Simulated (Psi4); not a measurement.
# C3H2N2 (malononitrile): revPBE/cc-pVDZ

Aim: the energy change on altering one bond length of C3H2N2 (malononitrile) at revPBE/cc-pVDZ, from 2 runs. The job is set up through a Python script.

The calculation is run with Psi4 1.11.

**The experiment to reproduce.**

From NIST CCCBDB, for the gas: dipole moment 3.73 D.

The results are compared with them further down.

## Step 1: Starting point

C3H2N2: 7 atoms, total charge 0, spin state singlet. As SMILES, `N#CCC#N`. The coordinates come from a PBE0-D4/def2-TZVP relaxation.

Bond lengths: N1–C2 1.147 Å, C2–C3 1.458 Å, C3–C4 1.458 Å, C4–N5 1.147 Å, C3–H6 1.094 Å, C3–H7 1.094 Å. Angles: N1–C2–C3 178.6°, C2–C3–C4 112.8°, C3–C4–N5 178.6°, C2–C3–H6 109.1°, C2–C3–H7 109.1°, C4–C3–H6 109.1°, C4–C3–H7 109.1°, H6–C3–H7 107.4°.

## Step 2: Energy and gradient at revPBE/cc-pVDZ

c3h2n2.xyz reads:

```xyz
7
C3H2N2
N     -0.585650    -2.221530     0.657900
C     -0.391150    -1.105540     0.475580
C     -0.162590     0.319800     0.272420
C      0.648110     0.600020    -0.906290
N      1.284310     0.847250    -1.828590
H      0.334090     0.732850     1.155760
H     -1.127130     0.827150     0.173200
```

calc.py reads:

```python
import psi4

psi4.set_memory(2200000000)
psi4.set_num_threads(1)
psi4.core.set_output_file('run.log', False)

with open('c3h2n2.xyz') as f:
    atoms = ''.join(f.readlines()[2:])
molecule = psi4.geometry('0 1\n' + atoms + 'symmetry c1\nno_reorient\nno_com')

psi4.set_options({
    'puream': True,
    'e_convergence': 1e-09,
    'd_convergence': 1e-08,
    'scf_type': 'pk',
    'dft_radial_points': 99,
    'dft_spherical_points': 590,
})

E = psi4.gradient('revpbe/cc-pVDZ')
print('gradient / Eh bohr^-1')
print(E.np.round(6))
```

Run with:

```sh
$ python calc.py
```

run.log:

```text
[...]
  Running in c1 symmetry.
[...]
  Nuclear repulsion =  125.494772489757111
[...]
  Multiplicity = 1
[...]
  Nalpha       = 17
  Nbeta        = 17
[...]
    Number of basis functions: 80
[...]
   @RKS iter   1:  -224.64475661062147   -3.47455e-01   9.36844e-03 ADIIS/DIIS
[...]
   @RKS iter  12:  -224.93814853042318   -9.83391e-12   7.73508e-09 DIIS
[...]
    Orbital Energies [Eh]
    ---------------------
    Doubly Occupied:
       1A    -14.029624     2A    -14.029617     3A    -10.019847
       4A     -9.970440     5A     -9.970409     6A     -0.862816
       7A     -0.850255     8A     -0.768477     9A     -0.543026
      10A     -0.496617    11A     -0.471639    12A     -0.337349
      13A     -0.331088    14A     -0.328909    15A     -0.321404
      16A     -0.314476    17A     -0.309124
[...]
  @RKS Final Energy:  -224.93814853042318
   => Energetics <=
    Nuclear Repulsion Energy =            125.4947724897571106
    One-Electron Energy =                -550.7857813734177626
    Two-Electron Energy =                 231.0333755779870444
    DFT Exchange-Correlation Energy =     -30.6805152247495805
    Empirical Dispersion Energy =           0.0000000000000000
    VV10 Nonlocal Energy =                  0.0000000000000000
    Total Energy =                       -224.9381485304231774
[...]
 Multipole Moments:
 ------------------------------------------------------------------------------------
     Multipole            Electronic (a.u.)      Nuclear  (a.u.)        Total (a.u.)
 ------------------------------------------------------------------------------------
 L = 1.  Multiply by 2.5417464519 to convert [e a0] to [Debye]
 Dipole X            :         -9.3116066            8.8133047           -0.4983018
 Dipole Y            :         18.3170434          -17.3368766            0.9801668
 Dipole Z            :         15.6043277          -14.7693624            0.8349652
 Magnitude           :                                                    1.3806515
[...]
  -Total Gradient:
     Atom            X                  Y                   Z
    ------   -----------------  -----------------  -----------------
       1        0.011048310946     0.064120291108    -0.010282580503
       2       -0.008491043115    -0.051947163842     0.007646016073
       3       -0.000736191228     0.001442897570     0.001233143406
       4        0.029558372440     0.010501834783    -0.042947030107
       5       -0.036536797791    -0.013976106923     0.052991037887
       6       -0.004518664447    -0.004610643659    -0.009089744215
       7        0.009673378479    -0.005525927687     0.000453561041
[...]
```

Standard output:

```text
gradient / Eh bohr^-1
[[ 0.011048  0.06412  -0.010283]
 [-0.008491 -0.051947  0.007646]
 [-0.000736  0.001443  0.001233]
 [ 0.029558  0.010502 -0.042947]
 [-0.036537 -0.013976  0.052991]
 [-0.004519 -0.004611 -0.00909 ]
 [ 0.009673 -0.005526  0.000454]]
```

Wall time 27 s (1 thread of AMD EPYC 7R43 (Zen 3), shared host); peak memory 1.1 GiB.

## Step 3: The distorted shape, same level

c3h2n2.xyz reads:

```xyz
7
C3H2N2
N     -0.991019    -2.361647     1.247282
C     -0.796519    -1.245657     1.064962
C     -0.567959     0.179683     0.861802
C      0.648110     0.600020    -0.906290
N      1.284310     0.847250    -1.828590
H     -0.071279     0.592733     1.745142
H     -1.532499     0.687033     0.762582
```

job.py reads:

```python
import psi4

psi4.set_memory('2200 MB')
psi4.set_num_threads(1)
psi4.core.set_output_file('psi4.out', False)

with open('c3h2n2.xyz') as f:
    atoms = ''.join(f.readlines()[2:])
mol = psi4.geometry('0 1\n' + atoms + 'symmetry c1')

options = {'basis': 'cc-pVDZ', 'puream': True, 'e_convergence': 1e-09, 'd_convergence': 1e-08, 'scf_type': 'pk', 'dft_radial_points': 99, 'dft_spherical_points': 590}
psi4.set_options(options)

E, wfn = psi4.gradient('REVPBE', return_wfn=True)
psi4.oeprop(wfn, 'MAYER_INDICES', 'LOWDIN_CHARGES', 'MULLIKEN_CHARGES')
print('gradient / Eh bohr^-1')
print(E.np.round(6))
print(f'energy = {wfn.energy():.10f} Eh')
```

Run with:

```sh
$ python job.py
```

psi4.out (excerpt; [...] marks lines left out):

```text
[...]
  Running in c1 symmetry.
[...]
  Nuclear repulsion =  113.799789361846280
[...]
  Multiplicity = 1
[...]
  Nalpha       = 17
  Nbeta        = 17
[...]
    Number of basis functions: 80
[...]
   @RKS iter   1:  -224.53181886582445   -6.35872e-01   9.81053e-03 DIIS/ADIIS
[...]
   @RKS iter  14:  -224.84486581498854   -4.26326e-12   3.54154e-09 DIIS
[...]
  @RKS Final Energy:  -224.84486581498854
   => Energetics <=
    Nuclear Repulsion Energy =            113.7997893618462797
    One-Electron Energy =                -527.4730589937639706
    Two-Electron Energy =                 219.3332388014220555
    DFT Exchange-Correlation Energy =     -30.5048349844928630
    Empirical Dispersion Energy =           0.0000000000000000
    VV10 Nonlocal Energy =                  0.0000000000000000
    Total Energy =                       -224.8448658149885375
[...]
 Multipole Moments:
 ------------------------------------------------------------------------------------
     Multipole            Electronic (a.u.)      Nuclear  (a.u.)        Total (a.u.)
 ------------------------------------------------------------------------------------
 L = 1.  Multiply by 2.5417464519 to convert [e a0] to [Debye]
 Dipole X            :          0.6400053           -1.3314856           -0.6914804
 Dipole Y            :         -1.1844365            1.9262887            0.7418522
 Dipole Z            :         -1.0654282            2.1648194            1.0993912
 Magnitude           :                                                    1.4957107
[...]
  -Total Gradient:
     Atom            X                  Y                   Z
    ------   -----------------  -----------------  -----------------
       1        0.013506539779     0.073418391411    -0.013047350434
       2       -0.022138971239    -0.081282532027     0.025129101508
       3       -0.017511820664     0.010410214373     0.027038771196
       4        0.086005480106     0.030579006931    -0.124960929040
       5       -0.045508552232    -0.017281453332     0.066013631214
       6       -0.017163505784    -0.007280743727     0.003192161128
       7        0.002815755978    -0.008569553299     0.016626668669
[...]
  Mulliken Charges: (a.u.)
   Center  Symbol    Alpha    Beta     Spin     Total
       1     N     3.54011  3.54011  0.00000 -0.08023
       2     C     3.00445  3.00445  0.00000 -0.00890
[...]
```

The script printed:

```text
gradient / Eh bohr^-1
[[ 0.013507  0.073418 -0.013047]
 [-0.022139 -0.081283  0.025129]
 [-0.017512  0.01041   0.027039]
 [ 0.086005  0.030579 -0.124961]
 [-0.045509 -0.017281  0.066014]
 [-0.017164 -0.007281  0.003192]
 [ 0.002816 -0.00857   0.016627]]
energy = -224.8448658150 Eh
```

Wall time 28 s (1 thread of AMD EPYC 7R43 (Zen 3), shared host); peak memory 1.1 GiB.

## Step 4: What came out

Level: revPBE/cc-pVDZ.

| quantity | value |
| --- | --- |
| first shape: total energy | -224.93815 Eh |
| first shape: dipole moment | 3.51 D |
| first shape: HOMO energy | -8.41 eV |
| first shape: LUMO energy | -1.15 eV |
| first shape: HOMO–LUMO gap | 7.27 eV |
| first shape: largest force on an atom | 3.387 eV/Å |
| distorted shape: total energy | -224.84487 Eh |
| distorted shape: dipole moment | 3.80 D |
| distorted shape: HOMO energy | -8.43 eV |
| distorted shape: LUMO energy | -4.71 eV |
| distorted shape: HOMO–LUMO gap | 3.71 eV |
| distorted shape: largest force on an atom | 7.958 eV/Å |
| energy change with the C3–C4 bond stretched from 1.458 to 2.187 Å | 2.538 eV |

**Reading.** With the C3–C4 bond stretched from 1.458 to 2.187 Å the energy rises by 2.54 eV (245 kJ/mol). The first shape isn't relaxed at this level, so the change isn't measured from a minimum. A restricted reference can't describe the breaking bond well at this length. The largest force (first shape) is 3.39 eV/Å: the shape isn't a stationary point for this species at this level. The measured dipole moment is 3.73 D (NIST CCCBDB); the computed value is 0.22 D (6 %) too low. Mulliken charges (distorted shape) run from -0.09 on N5 to +0.12 on H6.
